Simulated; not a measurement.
# CH2N (doublet): one geometry, many settings at distance H1–H2 along a hydrogen transfer = 0.818 Å, part 2 of 3

Gaussian basis; the settings change from run to run. Earlier steps stand in the parts before.

### 7 MRCISD+Q(relaxed)(3,5)/STO-3G

File in.yaml:

```yaml
crystal:
  periodic: [false, false, false]
  atoms:
    - {symbol: H, position_ang: [0.000000, 0.000000, -1.669021]}
    - {symbol: H, position_ang: [0.000000, 0.000000, -0.851021]}
    - {symbol: N, position_ang: [0.000000, 0.000000, 1.840063]}
    - {symbol: C, position_ang: [0.000000, 0.000000, 0.679979]}
basis:
  gaussian: {orbitals: STO-3G}
magnetization: {spin_polarized: false, initial_magnetization: 1}
correlation: {method: fic_mrcisd_q_relaxed, electrons: valence, active_space: {window: {electrons: 3, orbitals: 5}, states: [{multiplicity: 2, weights: [1, 1, 0.5, 1]}, {multiplicity: 4, weights: [1]}], root: 3}}
scf: {lower_state_search: off}
```

Run with:

```bash
$ dft run in.yaml --threads 1 --pin off --events-out ev --progress --plain --max-ram 2393MiB
```

What it wrote:

```text
Functional definition: HF
  name "HF"
  cite "Fock, Z. Phys. 61, 126 (1930) doi:10.1007/BF01340294"
  parent pbe
  exchange = exact_x
  correlation = 0
these checks for a lower state are left out or cut short: stability, starts, cluster_reference, orbital_swaps, neighbouring_geometries, increment
183 factors; integrals over basis functions are off by at most 4.6e-8 eV
mean field evaluation 1: about -2503.7088 eV, gradient 2.4e1 eV
mean field evaluation 2: about -2503.7300 eV, gradient 2.4e1 eV
mean field evaluation 4: about -2505.5830 eV, gradient 3.4e0 eV
mean field evaluation 8: about -2505.8369 eV, gradient 2.0e-1 eV
mean field -2505.83802202 eV, -92.0878487913 hartree, gradient 4.8e-7 eV, S^2 0.750000; 0 other end points of the search recorded, 0 dependent functions left out
reference -2505.83802202 eV, -92.0878487913 hartree; 8, 7 occupied and 4, 5 virtual orbitals, 183 factors
state -2506.97853296 eV, -92.1297617951 hartree
state -2504.23682030 eV, -92.0290057132 hartree
state -2497.66967123 eV, -91.7876674365 hartree
state -2497.64116317 eV, -91.7866197845 hartree
contracted CI cycle   1: correlation 0.00000000 eV, 0.0000000000 hartree, residual 1.37e1 eV
contracted CI cycle   2: correlation -3.38630756 eV, -0.1244445075 hartree, residual 4.17e0 eV
contracted CI cycle   3: correlation -3.76157777 eV, -0.1382354334 hartree, residual 1.71e0 eV
contracted CI cycle   4: correlation -3.83439280 eV, -0.1409113364 hartree, residual 8.01e-1 eV
contracted CI cycle   5: correlation -3.84714930 eV, -0.1413801289 hartree, residual 3.83e-1 eV
contracted CI cycle   6: correlation -3.85061510 eV, -0.1415074948 hartree, residual 1.56e-1 eV
contracted CI cycle   7: correlation -3.85122527 eV, -0.1415299181 hartree, residual 6.03e-2 eV
contracted CI cycle   8: correlation -3.85133691 eV, -0.1415340210 hartree, residual 3.49e-2 eV
contracted CI cycle   9: correlation -3.85136970 eV, -0.1415352261 hartree, residual 1.47e-2 eV
contracted CI cycle  10: correlation -3.85137482 eV, -0.1415354141 hartree, residual 6.12e-3 eV
contracted CI cycle  11: correlation -3.85137552 eV, -0.1415354398 hartree, residual 2.85e-3 eV
contracted CI cycle  12: correlation -3.85137570 eV, -0.1415354464 hartree, residual 1.09e-3 eV
contracted CI cycle  13: correlation -3.85137572 eV, -0.1415354473 hartree, residual 3.58e-4 eV
state -2506.97853296 eV, -92.1297617951 hartree; corrected -2511.24753249 eV, -92.2866446341 hartree
contracted CI cycle   1: correlation 0.00000000 eV, 0.0000000000 hartree, residual 1.26e1 eV
contracted CI cycle   2: correlation -2.76142017 eV, -0.1014803193 hartree, residual 3.86e0 eV
contracted CI cycle   3: correlation -3.05424530 eV, -0.1122414445 hartree, residual 1.69e0 eV
contracted CI cycle   4: correlation -3.11545056 eV, -0.1144906964 hartree, residual 5.91e-1 eV
contracted CI cycle   5: correlation -3.12250406 eV, -0.1147499078 hartree, residual 2.11e-1 eV
contracted CI cycle   6: correlation -3.12343112 eV, -0.1147839764 hartree, residual 8.04e-2 eV
contracted CI cycle   7: correlation -3.12356390 eV, -0.1147888561 hartree, residual 3.12e-2 eV
contracted CI cycle   8: correlation -3.12358531 eV, -0.1147896430 hartree, residual 1.44e-2 eV
contracted CI cycle   9: correlation -3.12359035 eV, -0.1147898280 hartree, residual 6.43e-3 eV
contracted CI cycle  10: correlation -3.12359142 eV, -0.1147898676 hartree, residual 3.06e-3 eV
contracted CI cycle  11: correlation -3.12359168 eV, -0.1147898771 hartree, residual 1.39e-3 eV
state -2504.23682030 eV, -92.0290057132 hartree; corrected -2507.59094505 eV, -92.1522675243 hartree
contracted CI cycle   1: correlation 0.00000000 eV, 0.0000000000 hartree, residual 1.05e1 eV
contracted CI cycle   2: correlation -2.16920153 eV, -0.0797166858 hartree, residual 2.60e0 eV
contracted CI cycle   3: correlation -2.34326091 eV, -0.0861132501 hartree, residual 9.47e-1 eV
contracted CI cycle   4: correlation -2.37031532 eV, -0.0871074815 hartree, residual 4.54e-1 eV
contracted CI cycle   5: correlation -2.37839211 eV, -0.0874042979 hartree, residual 3.22e-1 eV
contracted CI cycle   6: correlation -2.38151591 eV, -0.0875190954 hartree, residual 1.91e-1 eV
contracted CI cycle   7: correlation -2.38289396 eV, -0.0875697377 hartree, residual 1.24e-1 eV
contracted CI cycle   8: correlation -2.38349985 eV, -0.0875920040 hartree, residual 7.53e-2 eV
contracted CI cycle   9: correlation -2.38370141 eV, -0.0875994111 hartree, residual 4.17e-2 eV
contracted CI cycle  10: correlation -2.38375951 eV, -0.0876015462 hartree, residual 1.93e-2 eV
contracted CI cycle  11: correlation -2.38377337 eV, -0.0876020555 hartree, residual 1.08e-2 eV
contracted CI cycle  12: correlation -2.38377748 eV, -0.0876022066 hartree, residual 6.45e-3 eV
contracted CI cycle  13: correlation -2.38377908 eV, -0.0876022655 hartree, residual 4.58e-3 eV
contracted CI cycle  14: correlation -2.38377977 eV, -0.0876022909 hartree, residual 2.59e-3 eV
contracted CI cycle  15: correlation -2.38378001 eV, -0.0876022996 hartree, residual 1.43e-3 eV
contracted CI cycle  16: correlation -2.38378009 eV, -0.0876023025 hartree, residual 8.55e-4 eV
contracted CI cycle  17: correlation -2.38377992 eV, -0.0876022963 hartree, residual 3.79e-3 eV
contracted CI cycle  18: correlation -2.38378005 eV, -0.0876023009 hartree, residual 4.70e-4 eV
state -2497.66967123 eV, -91.7876674365 hartree; corrected -2500.25825855 eV, -91.8827962658 hartree
contracted CI cycle   1: correlation 0.00000000 eV, 0.0000000000 hartree, residual 1.19e1 eV
contracted CI cycle   2: correlation -3.50333248 eV, -0.1287450940 hartree, residual 4.08e0 eV
contracted CI cycle   3: correlation -4.69692261 eV, -0.1726087222 hartree, residual 6.98e0 eV
contracted CI cycle   4: correlation -4.95069065 eV, -0.1819345257 hartree, residual 4.93e0 eV
contracted CI cycle   5: correlation 3.78564865 eV, 0.1391200219 hartree, residual 1.57e1 eV
contracted CI cycle   6: correlation 3.66817558 eV, 0.1348029663 hartree, residual 1.54e1 eV
contracted CI cycle   7: correlation 0.19239532 eV, 0.0070703977 hartree, residual 1.19e1 eV
contracted CI cycle   8: correlation -2.49562430 eV, -0.0917125014 hartree, residual 5.46e0 eV
contracted CI cycle   9: correlation -3.54561539 eV, -0.1302989623 hartree, residual 3.05e0 eV
contracted CI cycle  10: correlation -3.51671678 eV, -0.1292369580 hartree, residual 2.59e0 eV
contracted CI cycle  11: correlation -4.27140603 eV, -0.1569712762 hartree, residual 5.22e0 eV
contracted CI cycle  12: correlation -2.88933530 eV, -0.1061811137 hartree, residual 4.37e0 eV
contracted CI cycle  13: correlation -3.36539224 eV, -0.1236758838 hartree, residual 2.13e0 eV
contracted CI cycle  14: correlation -3.27771830 eV, -0.1204539258 hartree, residual 1.44e0 eV
contracted CI cycle  15: correlation -3.31130383 eV, -0.1216881712 hartree, residual 1.10e0 eV
contracted CI cycle  16: correlation -3.39874655 eV, -0.1249016321 hartree, residual 1.13e0 eV
contracted CI cycle  17: correlation -3.41644570 eV, -0.1255520636 hartree, residual 8.33e-1 eV
contracted CI cycle  18: correlation -3.40548298 eV, -0.1251491913 hartree, residual 1.36e0 eV
contracted CI cycle  19: correlation -3.44177315 eV, -0.1264828305 hartree, residual 5.77e-1 eV
contracted CI cycle  20: correlation -3.45142046 eV, -0.1268373625 hartree, residual 3.96e-1 eV
contracted CI cycle  21: correlation -3.38030273 eV, -0.1242238342 hartree, residual 3.60e0 eV
contracted CI cycle  22: correlation -3.43391924 eV, -0.1261942043 hartree, residual 8.49e-1 eV
contracted CI cycle  23: correlation -3.39424936 eV, -0.1247363633 hartree, residual 4.27e0 eV
contracted CI cycle  24: correlation -3.44446539 eV, -0.1265817682 hartree, residual 2.55e-1 eV
contracted CI cycle  25: correlation -3.44554548 eV, -0.1266214610 hartree, residual 1.06e-1 eV
contracted CI cycle  26: correlation -3.44594068 eV, -0.1266359843 hartree, residual 1.29e-1 eV
contracted CI cycle  27: correlation -3.44601242 eV, -0.1266386207 hartree, residual 9.61e-2 eV
contracted CI cycle  28: correlation -3.44598830 eV, -0.1266377342 hartree, residual 6.31e-2 eV
contracted CI cycle  29: correlation -3.44738849 eV, -0.1266891903 hartree, residual 4.89e-1 eV
contracted CI cycle  30: correlation -3.44571038 eV, -0.1266275209 hartree, residual 7.84e-2 eV
contracted CI cycle  31: correlation -3.44587281 eV, -0.1266334901 hartree, residual 5.30e-2 eV
contracted CI cycle  32: correlation -3.44589118 eV, -0.1266341652 hartree, residual 3.61e-2 eV
contracted CI cycle  33: correlation -3.44588820 eV, -0.1266340556 hartree, residual 2.83e-2 eV
contracted CI cycle  34: correlation -3.44591295 eV, -0.1266349650 hartree, residual 1.87e-2 eV
contracted CI cycle  35: correlation -3.44592297 eV, -0.1266353333 hartree, residual 1.27e-2 eV
contracted CI cycle  36: correlation -3.44593337 eV, -0.1266357157 hartree, residual 3.74e-2 eV
contracted CI cycle  37: correlation -3.44762315 eV, -0.1266978139 hartree, residual 3.76e0 eV
contracted CI cycle  38: correlation -3.44597581 eV, -0.1266372753 hartree, residual 8.85e-2 eV
contracted CI cycle  39: correlation -3.44591997 eV, -0.1266352232 hartree, residual 2.37e-2 eV
contracted CI cycle  40: correlation -3.44592127 eV, -0.1266352710 hartree, residual 1.52e-2 eV
contracted CI cycle  41: correlation -3.44592019 eV, -0.1266352312 hartree, residual 2.47e-2 eV
contracted CI cycle  42: correlation -3.44589454 eV, -0.1266342887 hartree, residual 6.86e-2 eV
contracted CI cycle  43: correlation -3.44592219 eV, -0.1266353046 hartree, residual 1.52e-2 eV
contracted CI cycle  44: correlation -3.44592358 eV, -0.1266353557 hartree, residual 1.08e-2 eV
contracted CI cycle  45: correlation -3.44592308 eV, -0.1266353375 hartree, residual 1.41e-2 eV
contracted CI cycle  46: correlation -3.44591910 eV, -0.1266351913 hartree, residual 1.71e-2 eV
contracted CI cycle  47: correlation -3.44592360 eV, -0.1266353566 hartree, residual 1.69e-2 eV
contracted CI cycle  48: correlation -3.44592539 eV, -0.1266354225 hartree, residual 1.67e-2 eV
contracted CI cycle  49: correlation -3.44592535 eV, -0.1266354208 hartree, residual 1.81e-2 eV
contracted CI cycle  50: correlation -3.44592214 eV, -0.1266353030 hartree, residual 9.68e-3 eV
contracted CI cycle  51: correlation -3.44592475 eV, -0.1266353987 hartree, residual 2.43e-2 eV
contracted CI cycle  52: correlation -3.44595991 eV, -0.1266366908 hartree, residual 2.85e-1 eV
contracted CI cycle  53: correlation -3.44593682 eV, -0.1266358422 hartree, residual 8.20e-2 eV
contracted CI cycle  54: correlation -3.44592332 eV, -0.1266353464 hartree, residual 6.59e-3 eV
contracted CI cycle  55: correlation -3.44592419 eV, -0.1266353782 hartree, residual 9.65e-3 eV
contracted CI cycle  56: correlation -3.44592197 eV, -0.1266352966 hartree, residual 1.80e-2 eV
contracted CI cycle  57: correlation -3.44592083 eV, -0.1266352548 hartree, residual 2.01e-2 eV
contracted CI cycle  58: correlation -3.44592397 eV, -0.1266353703 hartree, residual 5.36e-3 eV
contracted CI cycle  59: correlation -3.44592443 eV, -0.1266353873 hartree, residual 6.59e-3 eV
contracted CI cycle  60: correlation -3.44592376 eV, -0.1266353623 hartree, residual 7.94e-3 eV
contracted CI cycle  61: correlation -3.44592331 eV, -0.1266353460 hartree, residual 7.37e-3 eV
contracted CI cycle  62: correlation -3.44592445 eV, -0.1266353879 hartree, residual 6.19e-3 eV
contracted CI cycle  63: correlation -3.44592473 eV, -0.1266353982 hartree, residual 5.66e-3 eV
contracted CI cycle  64: correlation -3.44592451 eV, -0.1266353898 hartree, residual 6.92e-3 eV
contracted CI cycle  65: correlation -3.44592405 eV, -0.1266353730 hartree, residual 4.63e-3 eV
contracted CI cycle  66: correlation -3.44592464 eV, -0.1266353947 hartree, residual 5.90e-3 eV
contracted CI cycle  67: correlation -3.44592513 eV, -0.1266354129 hartree, residual 7.95e-3 eV
contracted CI cycle  68: correlation -3.44592499 eV, -0.1266354076 hartree, residual 8.28e-3 eV
contracted CI cycle  69: correlation -3.44592438 eV, -0.1266353853 hartree, residual 3.26e-3 eV
contracted CI cycle  70: correlation -3.44592467 eV, -0.1266353960 hartree, residual 4.90e-3 eV
contracted CI cycle  71: correlation -3.44592776 eV, -0.1266355093 hartree, residual 4.70e-2 eV
contracted CI cycle  72: correlation -3.44592659 eV, -0.1266354663 hartree, residual 3.44e-2 eV
contracted CI cycle  73: correlation -3.44592455 eV, -0.1266353915 hartree, residual 2.49e-3 eV
contracted CI cycle  74: correlation -3.44592472 eV, -0.1266353978 hartree, residual 5.88e-3 eV
contracted CI cycle  75: correlation -3.44592441 eV, -0.1266353862 hartree, residual 5.58e-3 eV
contracted CI cycle  76: correlation -3.44592439 eV, -0.1266353856 hartree, residual 4.98e-3 eV
contracted CI cycle  77: correlation -3.44592461 eV, -0.1266353939 hartree, residual 1.81e-3 eV
contracted CI cycle  78: correlation -3.44592469 eV, -0.1266353965 hartree, residual 3.15e-3 eV
contracted CI cycle  79: correlation -3.44592459 eV, -0.1266353929 hartree, residual 2.38e-3 eV
contracted CI cycle  80: correlation -3.44592456 eV, -0.1266353919 hartree, residual 1.72e-3 eV
contracted CI cycle  81: correlation -3.44592463 eV, -0.1266353946 hartree, residual 1.52e-3 eV
contracted CI cycle  82: correlation -3.44592473 eV, -0.1266353981 hartree, residual 3.88e-3 eV
contracted CI cycle  83: correlation -3.44592463 eV, -0.1266353943 hartree, residual 1.74e-3 eV
contracted CI cycle  84: correlation -3.44592460 eV, -0.1266353934 hartree, residual 1.10e-3 eV
contracted CI cycle  85: correlation -3.44592467 eV, -0.1266353958 hartree, residual 2.36e-3 eV
contracted CI cycle  86: correlation -3.44592885 eV, -0.1266355496 hartree, residual 1.41e-1 eV
contracted CI cycle  87: correlation -3.44592469 eV, -0.1266353967 hartree, residual 3.57e-3 eV
contracted CI cycle  88: correlation -3.44592463 eV, -0.1266353943 hartree, residual 8.57e-4 eV
contracted CI cycle  89: correlation -3.44592469 eV, -0.1266353967 hartree, residual 3.47e-3 eV
contracted CI cycle  90: correlation -3.44592458 eV, -0.1266353926 hartree, residual 2.25e-3 eV
contracted CI cycle  91: correlation -3.44592457 eV, -0.1266353920 hartree, residual 3.35e-3 eV
contracted CI cycle  92: correlation -3.44592464 eV, -0.1266353948 hartree, residual 7.60e-4 eV
contracted CI cycle  93: correlation -3.44592468 eV, -0.1266353962 hartree, residual 2.80e-3 eV
contracted CI cycle  94: correlation -3.44592463 eV, -0.1266353942 hartree, residual 1.11e-3 eV
contracted CI cycle  95: correlation -3.44592462 eV, -0.1266353942 hartree, residual 1.21e-3 eV
contracted CI cycle  96: correlation -3.44592465 eV, -0.1266353951 hartree, residual 7.95e-4 eV
contracted CI cycle  97: correlation -3.44592419 eV, -0.1266353782 hartree, residual 4.62e-2 eV
contracted CI cycle  98: correlation -3.44592464 eV, -0.1266353948 hartree, residual 8.65e-4 eV
contracted CI cycle  99: correlation -3.44592464 eV, -0.1266353948 hartree, residual 6.82e-4 eV
contracted CI cycle 100: correlation -3.44592465 eV, -0.1266353953 hartree, residual 9.66e-4 eV
contracted CI cycle 101: correlation -3.44592455 eV, -0.1266353915 hartree, residual 8.56e-3 eV
contracted CI cycle 102: correlation -3.44592465 eV, -0.1266353951 hartree, residual 8.62e-4 eV
contracted CI cycle 103: correlation -3.44592465 eV, -0.1266353950 hartree, residual 3.84e-4 eV
contracted CI cycle 104: correlation -3.44592465 eV, -0.1266353953 hartree, residual 8.13e-4 eV
contracted CI cycle 105: correlation -3.44592464 eV, -0.1266353947 hartree, residual 1.12e-3 eV
contracted CI cycle 106: correlation -3.44592465 eV, -0.1266353952 hartree, residual 7.66e-4 eV
contracted CI cycle 107: correlation -3.44592465 eV, -0.1266353951 hartree, residual 2.97e-4 eV
contracted CI cycle 108: correlation -3.44592459 eV, -0.1266353929 hartree, residual 9.67e-3 eV
contracted CI cycle 109: correlation -3.44592464 eV, -0.1266353950 hartree, residual 4.27e-4 eV
contracted CI cycle 110: correlation -3.44592464 eV, -0.1266353948 hartree, residual 1.25e-3 eV
contracted CI cycle 111: correlation -3.44592465 eV, -0.1266353951 hartree, residual 2.77e-4 eV
contracted CI cycle 112: correlation -3.44592464 eV, -0.1266353949 hartree, residual 9.43e-4 eV
contracted CI cycle 113: correlation -3.44592465 eV, -0.1266353951 hartree, residual 2.50e-4 eV
contracted CI cycle 114: correlation -3.44592465 eV, -0.1266353951 hartree, residual 2.67e-4 eV
contracted CI cycle 115: correlation -3.44592465 eV, -0.1266353951 hartree, residual 3.01e-4 eV
contracted CI cycle 116: correlation -3.44592465 eV, -0.1266353950 hartree, residual 6.54e-4 eV
contracted CI cycle 117: correlation -3.44592465 eV, -0.1266353951 hartree, residual 2.02e-4 eV
contracted CI cycle 118: correlation -3.44592465 eV, -0.1266353951 hartree, residual 1.89e-4 eV
contracted CI cycle 119: correlation -3.44592465 eV, -0.1266353952 hartree, residual 5.54e-4 eV
contracted CI cycle 120: correlation -3.44592465 eV, -0.1266353951 hartree, residual 3.44e-4 eV
contracted CI cycle 121: correlation -3.44592465 eV, -0.1266353951 hartree, residual 2.38e-4 eV
contracted CI cycle 122: correlation -3.44592465 eV, -0.1266353951 hartree, residual 1.49e-4 eV
contracted CI cycle 123: correlation -3.44592464 eV, -0.1266353950 hartree, residual 1.40e-3 eV
contracted CI cycle 124: correlation -3.44592465 eV, -0.1266353951 hartree, residual 1.89e-4 eV
contracted CI cycle 125: correlation -3.44592465 eV, -0.1266353952 hartree, residual 6.54e-4 eV
contracted CI cycle 126: correlation -3.44592465 eV, -0.1266353951 hartree, residual 1.15e-4 eV
contracted CI cycle 127: correlation -3.44592465 eV, -0.1266353951 hartree, residual 4.00e-4 eV
contracted CI cycle 128: correlation -3.44592465 eV, -0.1266353951 hartree, residual 1.05e-4 eV
contracted CI cycle 129: correlation -3.44592465 eV, -0.1266353951 hartree, residual 4.16e-4 eV
contracted CI cycle 130: correlation -3.44592465 eV, -0.1266353951 hartree, residual 1.28e-4 eV
contracted CI cycle 131: correlation -3.44592465 eV, -0.1266353951 hartree, residual 1.58e-4 eV
contracted CI cycle 132: correlation -3.44592465 eV, -0.1266353951 hartree, residual 7.92e-5 eV
contracted CI cycle 133: correlation -3.44592465 eV, -0.1266353951 hartree, residual 1.15e-4 eV
contracted CI cycle 134: correlation -3.44592465 eV, -0.1266353951 hartree, residual 2.44e-4 eV
contracted CI cycle 135: correlation -3.44592465 eV, -0.1266353951 hartree, residual 1.06e-4 eV
contracted CI cycle 136: correlation -3.44592465 eV, -0.1266353951 hartree, residual 6.26e-5 eV
contracted CI cycle 137: correlation -3.44592465 eV, -0.1266353951 hartree, residual 5.79e-5 eV
contracted CI cycle 138: correlation -3.44592466 eV, -0.1266353955 hartree, residual 6.04e-3 eV
contracted CI cycle 139: correlation -3.44592465 eV, -0.1266353951 hartree, residual 7.63e-5 eV
contracted CI cycle 140: correlation -3.44592465 eV, -0.1266353951 hartree, residual 5.73e-5 eV
contracted CI cycle 141: correlation -3.44592465 eV, -0.1266353951 hartree, residual 4.63e-5 eV
contracted CI cycle 142: correlation -3.44592465 eV, -0.1266353951 hartree, residual 1.41e-4 eV
contracted CI cycle 143: correlation -3.44592465 eV, -0.1266353951 hartree, residual 4.64e-5 eV
contracted CI cycle 144: correlation -3.44592465 eV, -0.1266353951 hartree, residual 1.14e-4 eV
contracted CI cycle 145: correlation -3.44592465 eV, -0.1266353951 hartree, residual 5.60e-5 eV
state -2497.64116317 eV, -91.7866197845 hartree; corrected -2503.08340273 eV, -91.9866183995 hartree
state -2500.34796331 eV, -91.8860928548 hartree
contracted CI cycle   1: correlation 0.00000000 eV, 0.0000000000 hartree, residual 1.15e1 eV
contracted CI cycle   2: correlation -2.79167824 eV, -0.1025922829 hartree, residual 3.05e0 eV
contracted CI cycle   3: correlation -3.08400723 eV, -0.1133351752 hartree, residual 1.53e0 eV
contracted CI cycle   4: correlation -3.21779978 eV, -0.1182519607 hartree, residual 1.11e0 eV
contracted CI cycle   5: correlation -3.27603047 eV, -0.1203918994 hartree, residual 6.77e-1 eV
contracted CI cycle   6: correlation -3.28978452 eV, -0.1208973513 hartree, residual 2.81e-1 eV
contracted CI cycle   7: correlation -3.29170456 eV, -0.1209679114 hartree, residual 9.07e-2 eV
contracted CI cycle   8: correlation -3.29191129 eV, -0.1209755085 hartree, residual 3.75e-2 eV
contracted CI cycle   9: correlation -3.29195669 eV, -0.1209771769 hartree, residual 1.97e-2 eV
contracted CI cycle  10: correlation -3.29196799 eV, -0.1209775923 hartree, residual 8.06e-3 eV
contracted CI cycle  11: correlation -3.29196990 eV, -0.1209776625 hartree, residual 3.09e-3 eV
contracted CI cycle  12: correlation -3.29197014 eV, -0.1209776712 hartree, residual 8.47e-4 eV
contracted CI cycle  13: correlation -3.29197015 eV, -0.1209776717 hartree, residual 2.96e-4 eV
state -2500.34796331 eV, -91.8860928548 hartree; corrected -2504.58391476 eV, -92.0417611994 hartree
an earlier search ended where averaged states of different weights were degenerate, so these states were given the mean of their weights and the orbitals were optimised with it; in the result, neighbours among these states lie up to 2.9e-2 eV apart
Total energy: -2503.08340273 eV, -91.9866183995 hartree
Checks for a lower state left out: stability, starts, cluster_reference, orbital_swaps, neighbouring_geometries, increment
```

It took 3.2 s on 1 thread of Intel Xeon 6975P-C, shared host.

From the report: 14 determinants; active occupations (of the averaged states) 1.21, 1.20, 0.42, 0.17, 0.00.

(Part 2 of 3 ends here.)
